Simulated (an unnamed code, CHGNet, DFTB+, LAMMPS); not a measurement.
How well does each level of theory give the vacancy formation energy of fcc Ag?

Reference value: 1.21 ± 0.1 eV (measured, midpoint of the printed range, monovacancy, our sources range from 1.06 to 1.21; as tabulated in Mehl and Papaconstantopoulos (1996), arXiv:mtrl-th/9602003).

What do Morse jacobson2022, GFN1-xTB as cut by DFTB+, CHGNet-r²SCAN, PBE, HSE06 give, and how far is each from the reference?


```csv
level (code),value (eV),difference (eV)
Morse jacobson2022 (LAMMPS),2.77,+1.56
GFN1-xTB as cut by DFTB+,0.66,-0.55
CHGNet-r²SCAN,0.35,-0.86
PBE (unnamed code),0.79,-0.42
HSE06 (unnamed code),0.95,-0.26
```

Leaving aside HSE06 (doubt noted below): The levels aren't ranked against this reference (sources at odds).

Sites in the supercell: Morse jacobson2022 256, GFN1-xTB as cut by DFTB+ 32, CHGNet-r²SCAN 108, PBE 108, HSE06 108. GFN1-xTB as cut by DFTB+: the method was fitted mainly to molecules. GFN1-xTB as cut by DFTB+: codes differ in how they cut the long-range tail of xTB's charge interaction in a crystal, so the value belongs to this code. HSE06: the k mesh is coarse. HSE06: exact exchange on metals is sensitive to the k mesh and can open a false gap. HSE06: the run warned that the count of filled bands differs between k points. Each level is taken at its own relaxed cell. The unnamed code's density-functional and Hartree–Fock values are scalar-relativistic unless marked +SOC, with PAW data made under PBE.

Empirical potentials (Morse jacobson2022) are fitted to chosen data: where that held the value shown, agreement is built in, and what lay outside the fit can be far off. Machine-learned potentials (CHGNet-r²SCAN) are trained on DFT data: a solid inside that data is no test of them.

Differences are worked out from the printed values.

The unnamed code is a program for electronic structure.
